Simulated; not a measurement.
In DFT-r²SCAN with PAW potentials, MgS in the rock salt structure (Fm-3m) relaxes to a = 5.205 Å. Mg has 6 nearest neighbours from 2.60 Å (octahedral); S has 6 nearest neighbours from 2.60 Å (octahedral). Against the elements it lies at -1.67 eV/atom, with no fitted shifts.

It is gapped at this level: 3.47 eV (indirect). The valence maximum lies at Γ and the conduction minimum at X (3 equivalent valleys). HSE06 on the same cell gives 3.80 eV. The electron mass is 0.30, 0.30, 0.52 mₑ (principal values).

The bulk modulus is 79.8 GPa. The relaxed-ion elastic constants in GPa are C11 = 152, C12 = 44.0, C44 = 60.1. The elastic constants imply a Debye temperature near 589 K. Bader charges are Mg +1.71, S -1.71 e.

Measured, for comparison: a (Å) 5.188 [static lattice; 0 K; as given in Tamar Goldzak, Xiao Wang, Hong-Zhou Ye et al., The Journal of Chemical Physics (2022), arXiv:2208.04865] against 5.205; B₀ (GPa) 81.0 [static lattice; 0 K; as given in Tamar Goldzak, Xiao Wang, Hong-Zhou Ye et al., The Journal of Chemical Physics (2022), arXiv:2208.04865] against 79.8; ΔH_f (eV/atom) -1.79 [room temperature; 298 K; as given in Yubo Zhang, Daniil A. Kitchaev, Julia Yang et al., npj Computational Materials (2018), doi:10.1038/s41524-018-0065-z] against -1.67. The calculation is for a static lattice.

The r²SCAN relaxation kept the symmetry of its start. The references are the lowest solids computed at this level, not always the standard phases.

Potentials: the earlier of the program's two PAW sets. The files were generated under PBE; for other functionals the program regenerates the frozen cores, and for LDA and PBEsol the local potential too.
